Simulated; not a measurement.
# AlHClO+ (singlet): wave-function methods side by side, cc-pVDZ, part 2 of 2

Gaussian basis; cc-pVDZ, core rule «outside noble gas», up to 11 orbitals frozen. The steps go on from the part before.

**7. CCSDT(Q) on RHF**

Contents of in.yaml:

```yaml
crystal:
  periodic: [false, false, false]
  atoms:
    - {symbol: Al, position_ang: [0.000000, 0.000000, 0.988575]}
    - {symbol: O, position_ang: [0.000000, 0.000000, -0.602625]}
    - {symbol: Cl, position_ang: [0.000000, 0.000000, -2.938025]}
    - {symbol: H, position_ang: [0.000000, 0.000000, 2.552075]}
basis:
  gaussian: {orbitals: cc-pVDZ}
total_charge: 1
magnetization: {spin_polarized: false}
correlation: {method: ccsdt_q, electrons: outside_noble_gas}
```

The run is started by

```sh
> dft run in.yaml --threads 2 --pin off --events-out ev --progress --plain --max-ram 24576MiB --backend cuda --devices 0, --max-vram 18GiB
```

The program printed:

```text
Functional definition: HF
  name "HF"
  cite "Fock, Z. Phys. 61, 126 (1930) doi:10.1007/BF01340294"
  parent pbe
  exchange = exact_x
  correlation = 0
988 factors; integrals over basis functions are off by at most 1.4e-7 eV
mean field evaluation 1: about -21115.7563 eV, gradient 6.7e1 eV
mean field evaluation 2: about -21115.7607 eV, gradient 6.7e1 eV
mean field evaluation 4: about -21127.4614 eV, gradient 1.0e1 eV
mean field evaluation 8: about -21127.7767 eV, gradient 5.3e-1 eV
mean field evaluation 16: about -21127.4559 eV, gradient 1.0e1 eV
mean field evaluation 32: about -21126.2824 eV, gradient 4.4e0 eV
mean field evaluation 64: about -21124.8401 eV, gradient 5.0e-3 eV
mean field evaluation 96: about -21119.1984 eV, gradient 3.4e1 eV
mean field evaluation 128: about -21115.5234 eV, gradient 4.3e-4 eV
mean field evaluation 160: about -21123.7506 eV, gradient 1.8e0 eV
mean field -21127.77820688 eV, -776.4315281805 hartree, gradient 7.7e-7 eV, S^2 0.000000; 5 other end points of the search recorded, 0 dependent functions left out; unrestricted orbitals would lower it
mean field evaluation 192: about -21127.7371 eV, gradient 1.8e0 eV
mean field evaluation 224: about -21127.9148 eV, gradient 9.7e-1 eV
mean field evaluation 256: about -21129.1453 eV, gradient 5.1e-1 eV
mean field evaluation 288: about -21129.1458 eV, gradient 6.7e-2 eV
mean field evaluation 320: about -21128.5851 eV, gradient 5.8e-2 eV
mean field evaluation 352: about -21128.5924 eV, gradient 4.9e-1 eV
mean field evaluation 384: about -21121.7839 eV, gradient 3.8e0 eV
mean field evaluation 416: about -21127.7630 eV, gradient 5.9e-1 eV
determinant -21127.77820688 eV, -776.4315281805 hartree, with singles and doubles -21138.90582839 eV, -776.8404607283 hartree
determinant -21124.84011711 eV, -776.3235553730 hartree, with singles and doubles -21136.47704207 eV, -776.7512044775 hartree
unrestricted determinant -21129.14707491 eV, -776.4818331527 hartree, S^2 1.0118
11 core orbitals not correlated: weight in the atoms' cores, before any rotation towards them, 1.000 or more for the frozen orbitals, at most 0.000 for the correlated occupied ones
reference -21127.77820688 eV, -776.4315281805 hartree; 8, 8 occupied and 36, 36 virtual orbitals, 988 factors
second order -10.46759816 eV of doubles, -0.00000000 eV of singles
cycle   1  -10.37595146 eV  change    9.2e-2 eV  update   1.8e-1
cycle   2  -11.02262851 eV  change   -6.5e-1 eV  update   1.4e-1
cycle   3  -11.59082470 eV  change   -5.7e-1 eV  update   5.4e-2
cycle   4  -11.60296911 eV  change   -1.2e-2 eV  update   2.3e-2
cycle   5  -11.59967768 eV  change    3.3e-3 eV  update   1.4e-2
cycle   6  -11.61622255 eV  change   -1.7e-2 eV  update   7.6e-3
cycle   7  -11.62119548 eV  change   -5.0e-3 eV  update   3.4e-3
cycle   8  -11.62137220 eV  change   -1.8e-4 eV  update   2.7e-3
cycle   9  -11.62146515 eV  change   -9.3e-5 eV  update   2.0e-3
cycle  10  -11.62337986 eV  change   -1.9e-3 eV  update   1.6e-3
cycle  11  -11.62108871 eV  change    2.3e-3 eV  update   1.3e-3
cycle  12  -11.62287908 eV  change   -1.8e-3 eV  update   8.1e-4
cycle  13  -11.62285918 eV  change    2.0e-5 eV  update   4.5e-4
cycle  14  -11.62319310 eV  change   -3.3e-4 eV  update   2.3e-4
cycle  15  -11.62312090 eV  change    7.2e-5 eV  update   1.6e-4
cycle  16  -11.62314715 eV  change   -2.6e-5 eV  update   9.0e-5
cycle  17  -11.62310224 eV  change    4.5e-5 eV  update   5.0e-5
cycle  18  -11.62310224 eV  change   -7.3e-9 eV  update   2.8e-5
cycle  19  -11.62311048 eV  change   -8.2e-6 eV  update   1.4e-5
cycle  20  -11.62311758 eV  change   -7.1e-6 eV  update   5.8e-6
cycle  21  -11.62312157 eV  change   -4.0e-6 eV  update   3.5e-6
cycle  22  -11.62312250 eV  change   -9.3e-7 eV  update   2.0e-6
cycle  23  -11.62312124 eV  change    1.3e-6 eV  update   1.3e-6
cycle  24  -11.62312089 eV  change    3.4e-7 eV  update   9.8e-7
cycle  25  -11.62311902 eV  change    1.9e-6 eV  update   8.5e-7
cycle  26  -11.62311882 eV  change    2.0e-7 eV  update   6.7e-7
perturbative correction -0.06790740 eV, -0.0024955510 hartree
Total energy: -21139.46923311 eV, -776.8611654697 hartree
```

Wall time 11 s (1 × H100 (card shared with other runs) with 2 threads of AMD EPYC 7R13, shared host); peak host memory 0.8 GiB.

From the report: correlation -11.6910 eV; T1 0.035; largest double amplitude 0.17.

**8. CCSDT(Q) on UHF**

Edit in.yaml of step 7 so:

```diff
@@ -10,3 +10,3 @@
 total_charge: 1
-magnetization: {spin_polarized: false}
+magnetization: {spin_polarized: true, initial_magnetization: 0}
 correlation: {method: ccsdt_q, electrons: outside_noble_gas}
```

The command is unchanged.

The program printed:

```text
Functional definition: HF
  name "HF"
  cite "Fock, Z. Phys. 61, 126 (1930) doi:10.1007/BF01340294"
  parent pbe
  exchange = exact_x
  correlation = 0
988 factors; integrals over basis functions are off by at most 1.4e-7 eV
mean field evaluation 1: about -21115.7563 eV, gradient 4.7e1 eV
mean field evaluation 2: about -21115.7607 eV, gradient 4.7e1 eV
mean field evaluation 4: about -21127.4614 eV, gradient 7.2e0 eV
mean field evaluation 8: about -21127.7781 eV, gradient 7.1e-2 eV
mean field evaluation 16: about -21127.9149 eV, gradient 9.5e-1 eV
mean field evaluation 32: about -21129.1471 eV, gradient 1.5e-6 eV
mean field evaluation 64: about -21111.7923 eV, gradient 6.0e1 eV
mean field evaluation 96: about -21126.6481 eV, gradient 3.0e0 eV
mean field evaluation 128: about -21128.5851 eV, gradient 7.3e-2 eV
mean field evaluation 160: about -21125.0891 eV, gradient 1.9e1 eV
mean field evaluation 192: about -21128.8789 eV, gradient 6.4e0 eV
mean field evaluation 224: about -21128.0200 eV, gradient 4.6e0 eV
mean field evaluation 256: about -21128.4594 eV, gradient 2.7e0 eV
mean field evaluation 288: about -21128.5863 eV, gradient 9.5e-4 eV
mean field evaluation 320: about -21128.6340 eV, gradient 1.8e-1 eV
mean field evaluation 352: about -21129.1471 eV, gradient 6.2e-3 eV
mean field evaluation 384: about -21128.6349 eV, gradient 3.1e-3 eV
mean field evaluation 416: about -21126.8107 eV, gradient 9.6e0 eV
mean field evaluation 448: about -21128.6102 eV, gradient 4.9e-2 eV
mean field evaluation 480: about -21128.6102 eV, gradient 1.2e-2 eV
mean field evaluation 512: about -21128.5852 eV, gradient 4.1e-4 eV
mean field evaluation 544: about -21128.7253 eV, gradient 9.7e-2 eV
mean field evaluation 576: about -21125.6906 eV, gradient 5.1e0 eV
mean field evaluation 608: about -21128.6102 eV, gradient 2.5e-3 eV
mean field evaluation 640: about -21128.5340 eV, gradient 2.0e0 eV
mean field evaluation 672: about -21129.1461 eV, gradient 2.1e-1 eV
mean field evaluation 704: about -21122.6478 eV, gradient 2.1e-3 eV
mean field evaluation 736: about -21121.7665 eV, gradient 2.7e-1 eV
mean field evaluation 768: about -21123.4184 eV, gradient 1.4e-2 eV
mean field evaluation 800: about -21125.8322 eV, gradient 4.9e0 eV
mean field evaluation 832: about -21123.3368 eV, gradient 2.9e0 eV
mean field evaluation 864: about -21124.0171 eV, gradient 2.1e-3 eV
mean field evaluation 896: about -21121.9062 eV, gradient 6.1e-1 eV
mean field evaluation 928: about -21123.7184 eV, gradient 3.3e0 eV
mean field evaluation 960: about -21123.8865 eV, gradient 1.2e-2 eV
mean field evaluation 992: about -21127.7782 eV, gradient 2.0e-6 eV
mean field evaluation 1024: about -21127.6359 eV, gradient 5.0e0 eV
mean field evaluation 1056: about -21127.5014 eV, gradient 6.2e0 eV
mean field evaluation 1088: about -21128.2250 eV, gradient 1.9e0 eV
mean field evaluation 1120: about -21129.1471 eV, gradient 5.7e-4 eV
mean field evaluation 1152: about -21129.1442 eV, gradient 4.0e-1 eV
mean field evaluation 1184: about -21128.6342 eV, gradient 1.8e-1 eV
mean field evaluation 1216: about -21128.5852 eV, gradient 1.4e-2 eV
mean field evaluation 1248: about -21128.4925 eV, gradient 3.1e0 eV
mean field evaluation 1280: about -21127.7395 eV, gradient 2.6e0 eV
mean field evaluation 1312: about -21127.7782 eV, gradient 4.3e-3 eV
mean field evaluation 1344: about -21128.5932 eV, gradient 5.5e-1 eV
mean field evaluation 1376: about -21126.4391 eV, gradient 2.0e-1 eV
mean field evaluation 1408: about -21129.1470 eV, gradient 4.0e-2 eV
mean field evaluation 1440: about -21129.1471 eV, gradient 1.9e-3 eV
mean field evaluation 1472: about -21126.7662 eV, gradient 1.7e1 eV
mean field evaluation 1504: about -21128.4536 eV, gradient 2.4e0 eV
mean field evaluation 1536: about -21128.5852 eV, gradient 1.5e-2 eV
mean field evaluation 1568: about -21128.6102 eV, gradient 7.9e-3 eV
mean field evaluation 1600: about -21127.7609 eV, gradient 1.8e0 eV
mean field evaluation 1632: about -21128.6102 eV, gradient 6.2e-4 eV
mean field evaluation 1664: about -21126.4390 eV, gradient 7.9e-2 eV
mean field -21129.14707491 eV, -776.4818331528 hartree, gradient 9.7e-7 eV, S^2 1.011823; 27 other end points of the search recorded, 0 dependent functions left out
determinant -21129.14707491 eV, -776.4818331528 hartree, with singles and doubles -21138.28145378 eV, -776.8175153846 hartree
determinant -21128.72516936 eV, -776.4663284098 hartree, with singles and doubles -21138.70961777 eV, -776.8332501209 hartree
determinant -21128.63489002 eV, -776.4630107050 hartree, with singles and doubles -21137.78182779 eV, -776.7991544682 hartree
determinant -21128.61022232 eV, -776.4621041840 hartree, with singles and doubles -21138.49990425 eV, -776.8255432915 hartree
determinant -21128.58519833 eV, -776.4611845693 hartree, with singles and doubles -21137.71774742 eV, -776.7967995579 hartree
determinant -21127.77820688 eV, -776.4315281805 hartree, with singles and doubles -21138.90800419 eV, -776.8405406875 hartree
determinant -21126.43882339 eV, -776.3823067452 hartree, with singles and doubles -21137.09852398 eV, -776.7740435162 hartree
determinant -21129.14707491 eV, -776.4818331528 hartree, with singles and doubles -21138.37111606 eV, -776.8208104126 hartree
determinant -21128.72516936 eV, -776.4663284098 hartree, with singles and doubles -21138.83905145 eV, -776.8380067211 hartree
determinant -21128.61022232 eV, -776.4621041840 hartree, with singles and doubles -21138.53517013 eV, -776.8268392884 hartree
determinant -21127.77820688 eV, -776.4315281805 hartree, with singles and doubles -21138.90975005 eV, -776.8406048468 hartree
11 core orbitals not correlated: weight in the atoms' cores, before any rotation towards them, 1.000 or more for the frozen orbitals, at most 0.000 for the correlated occupied ones
reference -21127.77820688 eV, -776.4315281805 hartree; 8, 8 occupied and 36, 36 virtual orbitals, 988 factors
second order -10.46759811 eV of doubles, -0.00000000 eV of singles
cycle   1  -10.37595194 eV  change    9.2e-2 eV  update   1.8e-1
cycle   2  -11.02051195 eV  change   -6.4e-1 eV  update   1.4e-1
cycle   3  -11.55328961 eV  change   -5.3e-1 eV  update   5.3e-2
cycle   4  -11.61267697 eV  change   -5.9e-2 eV  update   2.3e-2
cycle   5  -11.60604049 eV  change    6.6e-3 eV  update   1.3e-2
cycle   6  -11.61669864 eV  change   -1.1e-2 eV  update   7.7e-3
cycle   7  -11.62039985 eV  change   -3.7e-3 eV  update   3.4e-3
cycle   8  -11.62099784 eV  change   -6.0e-4 eV  update   2.7e-3
cycle   9  -11.62166289 eV  change   -6.7e-4 eV  update   2.0e-3
cycle  10  -11.62301735 eV  change   -1.4e-3 eV  update   1.6e-3
cycle  11  -11.62138448 eV  change    1.6e-3 eV  update   1.3e-3
cycle  12  -11.62230500 eV  change   -9.2e-4 eV  update   8.1e-4
cycle  13  -11.62278017 eV  change   -4.8e-4 eV  update   4.4e-4
cycle  14  -11.62310551 eV  change   -3.3e-4 eV  update   2.4e-4
cycle  15  -11.62313806 eV  change   -3.3e-5 eV  update   1.5e-4
cycle  16  -11.62319580 eV  change   -5.8e-5 eV  update   8.7e-5
cycle  17  -11.62312172 eV  change    7.4e-5 eV  update   4.5e-5
cycle  18  -11.62311258 eV  change    9.1e-6 eV  update   2.6e-5
cycle  19  -11.62310698 eV  change    5.6e-6 eV  update   1.3e-5
cycle  20  -11.62311385 eV  change   -6.9e-6 eV  update   5.8e-6
cycle  21  -11.62311943 eV  change   -5.6e-6 eV  update   3.6e-6
cycle  22  -11.62312134 eV  change   -1.9e-6 eV  update   2.2e-6
cycle  23  -11.62312220 eV  change   -8.6e-7 eV  update   1.5e-6
perturbative correction -0.06790817 eV, -0.0024955791 hartree
Total energy: -21139.46923725 eV, -776.8611656222 hartree
```

Run time: 17 s. Hardware: 1 × H100 (card shared with other runs) with 2 threads of AMD EPYC 7R13, shared host; peak host memory 0.86 GiB.

From the report: ⟨S²⟩ of the determinant 0.000 (pure singlet: 0.00); correlation -11.6910 eV; T1 0.035; largest double amplitude 0.17.

**9. The ladder**

No level here is safe as a reference; RCCSDT(Q) serves as a yardstick only. Rows without a time are mean-field rows or come out of runs for another level: lower rungs of the coupled-cluster runs, or the Hartree-Fock search. The times of RCCSD(T) include forces.

Differences are taken before rounding.

```tsv
method	energy from the lowest RHF (kcal/mol)	from RCCSDT(Q) (kcal/mol)	time
RHF	0.00	+269.61	
UHF	-31.57	+238.04	7 s
RMP2	-241.39	+28.22	
CISD	-226.51	+43.09	2.8 s
RCCSD	-256.70	+12.91	
RCCSD(T)	-267.42	+2.18	11 s
BCCD(T)	-267.26	+2.35	9.5 s
RCCSDT	-268.04	+1.57	
RCCSDT(Q)	-269.61	0	11 s (GPU)
```

Some runs used a GPU and others CPU threads alone; cost is compared among the CPU runs only.

Among the levels timed on like hardware, those that no quicker one beats, quickest first: CISD (2.8 s, +43.09 kcal/mol); BCCD(T) (9.5 s, +2.35 kcal/mol); RCCSD(T) (11 s, +2.18 kcal/mol).

Not comparable, so not listed: CCSD(T) on UHF; CCSDT(Q) on UHF (they don't share determinant, frozen orbitals or solution with the rows shown, or repeat one).

**10. Summary of results**

This closing draws on all 2 parts.

```
                     quantity            value
RCCSDT(Q) from the RHF energy      -11.6912 eV
          RMP2 from RCCSDT(Q)  +28.22 kcal/mol
         RCCSD from RCCSDT(Q)  +12.91 kcal/mol
      RCCSD(T) from RCCSDT(Q)   +2.18 kcal/mol
                T1 diagnostic            0.033
```

In words: RCCSD(T) lands +2.18 kcal/mol from the yardstick (0.8 % of the correlation energy). Warnings: restricted reference is unstable; spin contamination; large T1 diagnostic.
